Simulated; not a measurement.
TlInTe2 (I4/mcm, No. 140), treated with HSE06 (PAW).

Settings: plane-wave cutoff 460 eV, 4×4×4 k mesh, Fermi–Dirac smearing 0.01 eV, scalar-relativistic PAW data made under PBE.

Cell (measured lattice):

```cif
data_In2Te4Tl2
_chemical_formula_sum 'Tl2 In2 Te4'
_space_group_name_H-M_alt 'P 1'
_space_group_IT_number 1
_cell_length_a 6.99755
_cell_length_b 6.99755
_cell_length_c 6.99755
_cell_angle_alpha 105.265
_cell_angle_beta 105.265
_cell_angle_gamma 118.258
loop_
_space_group_symop_operation_xyz
  'x, y, z'
loop_
_atom_site_label
_atom_site_type_symbol
_atom_site_fract_x
_atom_site_fract_y
_atom_site_fract_z
_atom_site_occupancy
Tl1 Tl 0.25000 0.25000 0.00000 1
Tl2 Tl 0.75000 0.75000 0.00000 1
In1 In 0.75000 0.25000 0.50000 1
In2 In 0.25000 0.75000 0.50000 1
Te1 Te 0.68130 0.18130 0.86260 1
Te2 Te 0.18130 0.31870 0.50000 1
Te3 Te 0.31870 0.81870 0.13740 1
Te4 Te 0.81870 0.68130 0.50000 1
```

Problem. Estimate the band gap, smallest direct gap on the k points sampled and Γ–Γ gap that the calculation returns.

Solution. 
- band gap: 0.89 eV
- smallest direct gap on the k points sampled: 1.05 eV
- Γ–Γ gap: 3.14 eV

Measured, for comparison: band gap 0.75 ± 0.05 eV (temperature not stated, midpoint of the printed range, thermal gap, spread of authors; as tabulated in arXiv:0804.1639).

Note: cell and atoms aren't relaxed at this level (largest force component 0.07 eV/Å, pressure 0.9 GPa).

Spin–orbit coupling is not included; with these elements it can move the gap by several tenths of an eV or more.

The computed numbers hold no vibrational or temperature effects.

Cost on a shared machine: very roughly 9 core-minutes.

The program is a code for electronic structure.
